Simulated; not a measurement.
# Al₂H₂ (triplet): from Hartree-Fock to the top rungs at distance Al1–Al2 = 2.758 Å, 6-31G, part 2 of 2

Gaussian basis; 6-31G, core rule «outside noble gas», up to 10 orbitals frozen.

## Step 12: CASSCF and MRCISD+Q, 8 electrons in 10 orbitals

in.yaml reads:

```yaml
crystal:
  periodic: [false, false, false]
  atoms:
    - {symbol: Al, position_ang: [0.000000, 0.000000, 1.379000]}
    - {symbol: Al, position_ang: [0.000000, 0.000000, -1.379000]}
    - {symbol: H, position_ang: [0.000000, 0.000000, 2.953543]}
    - {symbol: H, position_ang: [0.000000, 0.000000, -2.953543]}
basis:
  gaussian: {orbitals: 6-31G}
magnetization: {spin_polarized: false, initial_magnetization: 2}
correlation: {method: fic_mrcisd_q, electrons: outside_noble_gas, active_space: {window: {electrons: 8, orbitals: 10}, shells: [{species: Al, l: s, shell: 3}, {species: Al, l: p, shell: 3}, {species: H, l: s, shell: 1}]}}
```

Launch:

```sh
$ dft run in.yaml --threads 1 --pin off --events-out ev --progress --plain --max-ram 2393MiB
```

The log of the run, cut to the lines that bear on the results:

```text
Functional definition: HF
  name "HF"
  cite "Fock, Z. Phys. 61, 126 (1930) doi:10.1007/BF01340294"
  parent pbe
[...]
589 factors; integrals over basis functions are off by at most 8.3e-8 eV
[...]
mean field -13192.72458863 eV, -484.8236862822 hartree, gradient 4.8e-6 eV, S^2 2.000000; 13 other end points of the search recorded, 0 dependent functions left out
reference -13192.72458863 eV, -484.8236862822 hartree; 15, 13 occupied and 15, 17 virtual orbitals, 589 factors
state -13194.93120920 eV, -484.9047780926 hartree
contracted CI cycle   1: correlation 0.00000000 eV, 0.0000000000 hartree, residual 3.95e0 eV
contracted CI cycle   2: correlation -0.47628805 eV, -0.0175032631 hartree, residual 9.62e-1 eV
contracted CI cycle   3: correlation -0.50062242 eV, -0.0183975347 hartree, residual 2.34e-1 eV
contracted CI cycle   4: correlation -0.50188602 eV, -0.0184439712 hartree, residual 6.88e-2 eV
contracted CI cycle   5: correlation -0.50197657 eV, -0.0184472985 hartree, residual 1.61e-2 eV
contracted CI cycle   6: correlation -0.50198242 eV, -0.0184475135 hartree, residual 3.93e-3 eV
contracted CI cycle   7: correlation -0.50198277 eV, -0.0184475265 hartree, residual 1.03e-3 eV
state -13194.93120920 eV, -484.9047780926 hartree; corrected -13195.44330686 eV, -484.9235973343 hartree
Total energy: -13195.44330686 eV, -484.9235973343 hartree
Checks for a lower state left out: starts, orbital_swaps
```

Run time: 13 s. Hardware: 1 thread of Arm Neoverse N1, shared host; peak memory 0.51 GiB.

From the report: 5,464 determinants; active occupations 1.96, 1.95, 1.92, 0.96, 0.96, 0.10, 0.05, 0.05, 0.03, 0.02.

## Step 13: CASSCF and NEVPT2, 8 electrons in 10 orbitals

in.yaml reads:

```yaml
crystal:
  periodic: [false, false, false]
  atoms:
    - {symbol: Al, position_ang: [0.000000, 0.000000, 1.379000]}
    - {symbol: Al, position_ang: [0.000000, 0.000000, -1.379000]}
    - {symbol: H, position_ang: [0.000000, 0.000000, 2.953543]}
    - {symbol: H, position_ang: [0.000000, 0.000000, -2.953543]}
basis:
  gaussian: {orbitals: 6-31G}
magnetization: {spin_polarized: false, initial_magnetization: 2}
correlation: {method: sc_nevpt2, electrons: outside_noble_gas, active_space: {window: {electrons: 8, orbitals: 10}, shells: [{species: Al, l: s, shell: 3}, {species: Al, l: p, shell: 3}, {species: H, l: s, shell: 1}]}}
```

The command is unchanged.

The log of the run, cut to the lines that bear on the results:

```text
Functional definition: HF
  name "HF"
  cite "Fock, Z. Phys. 61, 126 (1930) doi:10.1007/BF01340294"
  parent pbe
[...]
589 factors; integrals over basis functions are off by at most 8.3e-8 eV
[...]
mean field -13192.72458863 eV, -484.8236862822 hartree, gradient 4.8e-6 eV, S^2 2.000000; 13 other end points of the search recorded, 0 dependent functions left out
reference -13192.72458863 eV, -484.8236862822 hartree; 15, 13 occupied and 15, 17 virtual orbitals, 589 factors
state -13194.93120920 eV, -484.9047780926 hartree
state -13194.93120920 eV, -484.9047780926 hartree; corrected -13195.27874135 eV, -484.9175496635 hartree
Total energy: -13195.27874135 eV, -484.9175496635 hartree
Checks for a lower state left out: starts, orbital_swaps
```

Run time: 9.5 s. Hardware: 1 thread of Arm Neoverse N1, shared host.

From the report: 5,464 determinants; active occupations 1.96, 1.95, 1.92, 0.96, 0.96, 0.10, 0.05, 0.05, 0.03, 0.02.

## Step 14: Full CI

Edit in.yaml of step 13 so:

```diff
@@ -10,2 +10,2 @@
 magnetization: {spin_polarized: false, initial_magnetization: 2}
-correlation: {method: sc_nevpt2, electrons: outside_noble_gas, active_space: {window: {electrons: 8, orbitals: 10}, shells: [{species: Al, l: s, shell: 3}, {species: Al, l: p, shell: 3}, {species: H, l: s, shell: 1}]}}
+correlation: {method: fci, electrons: outside_noble_gas}
```

Launched as before.

The log of the run, cut to the lines that bear on the results:

```text
Functional definition: HF
  name "HF"
  cite "Fock, Z. Phys. 61, 126 (1930) doi:10.1007/BF01340294"
  parent pbe
[...]
589 factors; integrals over basis functions are off by at most 8.3e-8 eV
[...]
mean field -13192.72458863 eV, -484.8236862822 hartree, gradient 5.2e-7 eV, S^2 2.000000; 13 other end points of the search recorded, 0 dependent functions left out
[...]
determinant -13192.72296414 eV, -484.8236265835 hartree, with singles and doubles -13195.31835295 eV, -484.9190053631 hartree
determinant -13192.29154552 eV, -484.8077722413 hartree, with singles and doubles -13194.64128971 eV, -484.8941237476 hartree
determinant -13191.58293480 eV, -484.7817312778 hartree, with singles and doubles -13193.81929788 eV, -484.8639161051 hartree
10 core orbitals not correlated: weight in the atoms' cores, before any rotation towards them, 1.000 or more for the frozen orbitals, at most 0.000 for the correlated occupied ones
reference -13192.72296414 eV, -484.8236265835 hartree; 5, 3 occupied and 15, 17 virtual orbitals, 589 factors
state -13195.44864072 eV, -484.9237933500 hartree
Total energy: -13195.44864072 eV, -484.9237933500 hartree
```

Run time: 1.7 min. Hardware: 1 thread of Arm Neoverse N1, shared host; peak memory 0.37 GiB.

From the report: 2,920,256 determinants, symmetry B1g.

## Step 15: Natural occupations

Natural occupations of the FCI state about the gap (report; correlated orbitals 1 to 10): 1.953, 1.945, 1.910, 0.951, 0.951, 0.104, 0.054, 0.054, 0.032, 0.015. The count of effectively unpaired electrons, Σ n²(2 − n)², is 2.11; a single determinant of this spin has 2.

## Step 16: All levels against the top one

The yardstick is full CI for this spin, exact in this basis with these frozen cores. Rows without a time come out of other runs: HF, MP2 and CCSD of CCSD(T), CCSDT of CCSDT(Q), CASSCF and MRCISD of the multireference runs. The times of RCCSD(T), UCCSD(T) include forces.

Differences are taken before rounding.

```csv
method,energy from the lowest ROHF (meV),from FCI (meV),time
ROHF,0.0,+2724.2,
UHF,-91.3,+2632.9,1.1 s
RMP2,-1830.6,+893.6,
UMP2,-1862.9,+861.3,
CISD,-2420.6,+303.5,2.3 s
RCCSD,-2593.4,+130.8,
UCCSD,-2595.4,+128.7,
RCCSD(T),-2672.1,+52.1,4.5 s
UCCSD(T),-2671.3,+52.9,4.2 s
BCCD(T),-2670.5,+53.7,4.2 s
RCCSDT,-2706.4,+17.8,
UCCSDT,-2706.3,+17.9,
CISDTQ,-2710.5,+13.7,12 s
RCCSDT(Q),-2717.4,+6.8,9.5 s
UCCSDT(Q),-2717.4,+6.8,9 s
CASSCF pair,-489.7,+2234.5,
NEVPT2 pair,-1787.5,+936.7,7 s
MRCISD pair,-2477.2,+246.9,
MRCISD+Q pair,-2712.5,+11.6,7.5 s
CASSCF valence,-2206.7,+517.4,
NEVPT2 valence,-2554.3,+169.9,9.5 s
MRCISD valence,-2708.7,+15.4,
MRCISD+Q valence,-2718.8,+5.3,13 s
FCI,-2724.2,0,1.7 min
```

Among the levels timed on like hardware and quicker than the yardstick, those that no quicker one beats, quickest first: UHF (1.1 s, +2632.9 meV); CISD (2.3 s, +303.5 meV); BCCD(T) (4.2 s, +53.7 meV); UCCSD(T) (4.2 s, +52.9 meV); RCCSD(T) (4.5 s, +52.1 meV); MRCISD+Q pair (7.5 s, +11.6 meV); UCCSDT(Q) (9 s, +6.8 meV); RCCSDT(Q) (9.5 s, +6.8 meV); MRCISD+Q valence (13 s, +5.3 meV).

## Step 17: Summary of results

The summary covers parts 1 to 2.

```
                         quantity                                                                                          value
          FCI from the ROHF energy                                                                                     -2.7242 eV
                    RMP2 from FCI                                                                                     +893.6 meV
                    UMP2 from FCI                                                                                     +861.3 meV
                   RCCSD from FCI                                                                                     +130.8 meV
                RCCSD(T) from FCI                                                                                      +52.1 meV
                UCCSD(T) from FCI                                                                                      +52.9 meV
               RCCSDT(Q) from FCI                                                                                       +6.8 meV
               UCCSDT(Q) from FCI                                                                                       +6.8 meV
             NEVPT2 pair from FCI                                                                                     +936.7 meV
           MRCISD+Q pair from FCI                                                                                      +11.6 meV
          NEVPT2 valence from FCI                                                                                     +169.9 meV
levels within 1 kcal/mol (43 meV)  RCCSDT, UCCSDT, CISDTQ, RCCSDT(Q), UCCSDT(Q), MRCISD+Q pair, MRCISD valence, MRCISD+Q valence
                    T1 diagnostic                                                                                          0.028
   effectively unpaired electrons                                                                                           2.11
```

What this shows: RCCSD(T) lands +52.1 meV from the yardstick (1.9 % of the correlation energy). One determinant dominates. Of the multireference levels listed MRCISD+Q valence comes nearest in total energy (+5.3 meV), which doesn't show that its space is the better one. These misses are within one basis, not against nature; the frozen cores of restricted and unrestricted runs differ, which can shift their rows.

Levels on UHF freeze UHF's core orbitals, full CI those of ROHF, so the U rows can settle a little off it for that reason alone.

With open shells the CI space here admits some triples and quadruples, so it is larger than plain CISD.

For cost: MRCISD+Q valence gets within 5.3 meV in 13 s, where FCI took 1.7 min; the quickest level in the cost chart, UHF, takes 1.1 s and misses by 2632.9 meV.
